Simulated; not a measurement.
**The cluster CaO₂− (doublet): a spread of methods and bases**

How do the results and run time of the cluster CaO₂− (doublet) respond when the settings are drawn wide?

Program: an electronic-structure code, Gaussian basis. Level of theory: the settings change from run to run. These are calculated values, not measurements.

### 1 The geometry

The structure was relaxed beforehand with PBE0-D4 in a triple-zeta def2 set.

3 atoms, charge -1, spin multiplicity 2.

Atoms are counted from 1 here; the program's logs count them from 0.

Bond lengths: Ca1–O2 1.983 Å, Ca1–O3 1.983 Å. Angles: O2–Ca1–O3 179.9°.

Geometry (Å):

```xyz
3
charge -1, multiplicity 2
Ca    0.0013   -0.0001    0.0000
O     0.0326   -0.0473    1.9821
O    -0.0338    0.0474   -1.9821
```

### 2 B3LYP/cc-pVTZ

Options: a point charge of -1.00 e beside it, D3(BJ) with three-body dispersion, the search for lower states set to full.

in.yaml

```yaml
crystal:
  periodic: [false, false, false]
  atoms:
    - {symbol: Ca, position_ang: [0.001284, -0.000091, -0.000027]}
    - {symbol: O, position_ang: [0.032555, -0.047293, 1.982083]}
    - {symbol: O, position_ang: [-0.033839, 0.047384, -1.982056]}
basis:
  gaussian: {orbitals: cc-pVTZ, point_charges: [{charge: -1.00, position_ang: [3.664, 0.641, 0.172]}]}
total_charge: -1
magnetization: {spin_polarized: true, initial_magnetization: 1}
hamiltonian: {xc: {name: B3LYP}, dispersion: d3bjatm}
scf: {lower_state_search: full}
output: {forces: true}
```

On the command line:

```
$ dft run in.yaml --threads 4 --pin off --events-out ev --progress --plain --max-ram 3916MiB
```

What it wrote (excerpt; [...] marks lines left out):

```text
Functional definition: B3LYP
  name "B3LYP"
  cite "Stephens, Devlin, Chabalowski & Frisch, J. Phys. Chem. 98, 11623 (1994) doi:10.1021/j100096a001"
  cite "Becke, Phys. Rev. A 38, 3098 (1988) doi:10.1103/PhysRevA.38.3098"
  cite "Lee, Yang & Parr, Phys. Rev. B 37, 785 (1988) doi:10.1103/PhysRevB.37.785"
  cite "Vosko, Wilk & Nusair, Can. J. Phys. 58, 1200 (1980) doi:10.1139/p80-159"
[...]
692 factors; their error is unknown
[...]
mean field -22531.43638136 eV, -828.0150146589 hartree, gradient 7.0e-6 eV, S^2 0.770856; 16 other end points of the search recorded, 0 dependent functions left out
[...]
reference -22531.43657608 eV, -828.0150218145 hartree; 19, 18 occupied and 84, 85 virtual orbitals, 692 factors
Total energy: -22531.49876503 eV, -828.0173072165 hartree
Atom 0 at     0.001284    -0.000091    -0.000027 Å, force     1.309760     0.231728    -0.015326 eV/Å
Atom 1 at     0.032555    -0.047293     1.982083 Å, force    -0.748553    -0.143691     0.433227 eV/Å
Atom 2 at    -0.033839     0.047384    -1.982056 Å, force    -0.673504    -0.108794    -0.375250 eV/Å
Dipole moment:     0.491347     0.083937     0.073511 e Å
```

Wall time 9 s (4 threads of Arm Neoverse V1, shared host).

Largest force 1.330 eV/Å, ⟨S²⟩ 0.771.

### 3 BLYP/def2-mTZVPP

This run has coordinates scaled by 1.05, D3(BJ) with three-body dispersion.

in.yaml

```yaml
crystal:
  periodic: [false, false, false]
  atoms:
    - {symbol: Ca, position_ang: [0.001348, -0.000095, -0.000029]}
    - {symbol: O, position_ang: [0.034182, -0.049658, 2.081187]}
    - {symbol: O, position_ang: [-0.035531, 0.049753, -2.081158]}
basis:
  gaussian: {orbitals: def2-mTZVPP}
total_charge: -1
magnetization: {spin_polarized: true, initial_magnetization: 1}
hamiltonian: {xc: {name: BLYP}, dispersion: d3bjatm}
scf: {omitted_lower_state_checks: [starts]}
```

Same command.

What it wrote (excerpt; [...] marks lines left out):

```text
Functional definition: BLYP
  name "BLYP"
  cite "Becke, Phys. Rev. A 38, 3098 (1988) doi:10.1103/PhysRevA.38.3098"
  cite "Lee, Yang & Parr, Phys. Rev. B 37, 785 (1988) doi:10.1103/PhysRevB.37.785"
[...]
621 factors; their error is unknown
[...]
mean field -22533.45019960 eV, -828.0890211141 hartree, gradient 2.1e-5 eV, S^2 0.757150; 0 other end points of the search recorded, 0 dependent functions left out
reference -22533.45053039 eV, -828.0890332704 hartree; 19, 18 occupied and 57, 58 virtual orbitals, 621 factors
Total energy: -22533.52288559 eV, -828.0916922751 hartree
Checks for a lower state left out: starts
```

It took 0.75 s on 4 threads of Arm Neoverse V1, shared host.

⟨S²⟩ 0.757.

### 4 SVWN5/x2c-TZVPPall

Options: restricted open-shell orbitals, atoms shaken by 0.08 Å, the search for lower states set to light.

in.yaml

```yaml
crystal:
  periodic: [false, false, false]
  atoms:
    - {symbol: Ca, position_ang: [0.034142, -0.063918, -0.002582]}
    - {symbol: O, position_ang: [0.054143, -0.113982, 2.167448]}
    - {symbol: O, position_ang: [0.004022, 0.074907, -2.078579]}
basis:
  gaussian: {orbitals: x2c-TZVPPall}
total_charge: -1
magnetization: {spin_polarized: false, initial_magnetization: 1}
hamiltonian: {xc: {name: SVWN5}}
scf: {lower_state_search: light}
output: {forces: true}
```

Launched as before.

What it wrote (excerpt; [...] marks lines left out):

```text
Functional definition: SVWN5
  name "SVWN5"
  cite "Dirac, Proc. Camb. Phil. Soc. 26, 376 (1930) doi:10.1017/S0305004100016108"
  cite "Slater, Phys. Rev. 81, 385 (1951) doi:10.1103/PhysRev.81.385"
  cite "Vosko, Wilk & Nusair, Can. J. Phys. 58, 1200 (1980) doi:10.1139/p80-159"
[...]
672 factors; their error is unknown
[...]
mean field -22535.13953623 eV, -828.1511030903 hartree, gradient 2.0e-5 eV, S^2 0.750000; 13 other end points of the search recorded, 0 dependent functions left out
[...]
reference -22535.13958243 eV, -828.1511047881 hartree; 19, 18 occupied and 79, 80 virtual orbitals, 672 factors
Total energy: -22535.13958243 eV, -828.1511047881 hartree
Relativity: scalar
Atom 0 at     0.034142    -0.063918    -0.002582 Å, force    -0.010050     0.104999     0.409824 eV/Å
Atom 1 at     0.054143    -0.113982     2.167448 Å, force    -0.018580     0.034760    -2.236569 eV/Å
Atom 2 at     0.004022     0.074907    -2.078579 Å, force     0.028630    -0.139759     1.826744 eV/Å
Dipole moment:     0.007768    -0.066489    -0.041161 e Å
```

It took 4.5 s on 4 threads of Arm Neoverse V1, shared host.

Largest force 2.237 eV/Å.

### 5 revPBE0/def2-TZVPP

Options: restricted open-shell orbitals, finite nuclei, D3(BJ) dispersion, the search for lower states set to off.

in.yaml

```yaml
crystal:
  periodic: [false, false, false]
  atoms:
    - {symbol: Ca, position_ang: [0.001284, -0.000091, -0.000027]}
    - {symbol: O, position_ang: [0.032555, -0.047293, 1.982083]}
    - {symbol: O, position_ang: [-0.033839, 0.047384, -1.982056]}
basis:
  gaussian: {orbitals: def2-TZVPP, nuclear_model: gaussian}
total_charge: -1
magnetization: {spin_polarized: false, initial_magnetization: 1}
hamiltonian: {xc: {name: revPBE0}, dispersion: d3bj}
scf: {lower_state_search: off}
output: {forces: true}
```

Same command.

What it wrote (excerpt; [...] marks lines left out):

```text
Functional definition: revPBE0
  name "revPBE0"
  cite "Zhang & Yang, Phys. Rev. Lett. 80, 890 (1998) doi:10.1103/PhysRevLett.80.890"
  cite "Adamo & Barone, J. Chem. Phys. 110, 6158 (1999) doi:10.1063/1.478522"
  cite "Perdew, Burke & Ernzerhof, Phys. Rev. Lett. 77, 3865 (1996) doi:10.1103/PhysRevLett.77.3865"
[...]
701 factors; their error is unknown
[...]
mean field -22528.19794834 eV, -827.8960044403 hartree, gradient 3.2e-6 eV, S^2 0.750000; 0 other end points of the search recorded, 0 dependent functions left out
[...]
reference -22528.19799594 eV, -827.8960061897 hartree; 19, 18 occupied and 79, 80 virtual orbitals, 701 factors
Total energy: -22528.26386274 eV, -827.8984267500 hartree
Atom 0 at     0.001284    -0.000091    -0.000027 Å, force    -0.002004     0.000140     0.000111 eV/Å
Atom 1 at     0.032555    -0.047293     1.982083 Å, force     0.000465     0.000696    -0.032138 eV/Å
Atom 2 at    -0.033839     0.047384    -1.982056 Å, force     0.001539    -0.000836     0.032028 eV/Å
Dipole moment:     0.003025    -0.000215    -0.000042 e Å
Checks for a lower state left out: stability, starts, cluster_reference, orbital_swaps, neighbouring_geometries, increment
```

Run time: 0.8 s. Hardware: 4 threads of Arm Neoverse V1, shared host.

Largest force 0.032 eV/Å.

### 6 The runs in one table

| level | charge | multiplicity | geometry | functions | energy (eV) | time |
| --- | --- | --- | --- | --- | --- | --- |
| B3LYP/cc-pVTZ | -1 | 2 | relaxed, point charge | 103 | -22531.499 | 9 s |
| BLYP/def2-mTZVPP | -1 | 2 | scaled | 76 | -22533.523 | 0.75 s |
| SVWN5/x2c-TZVPPall | -1 | 2 | shaken | 98 | -22535.140 | 4.5 s |
| revPBE0/def2-TZVPP | -1 | 2 | relaxed | 98 | -22528.264 | 0.8 s |

### 7 Outcome

```
quantity                     value
    runs                         4
quickest  BLYP/def2-mTZVPP, 0.75 s
 slowest        B3LYP/cc-pVTZ, 9 s
```

In words: The runs differ in state or geometry as well as level, so their energies can't be set against each other. Run time spans a factor of 12, from BLYP/def2-mTZVPP to B3LYP/cc-pVTZ. The jobs differ in tasks and options as well as level. At the PBE0-D4/def2-TZVPD geometry and in the same state, the sound runs without point charges leave forces up to 0.03 eV/Å (revPBE0/def2-TZVPP), against 2.2 eV/Å where the atoms were moved.
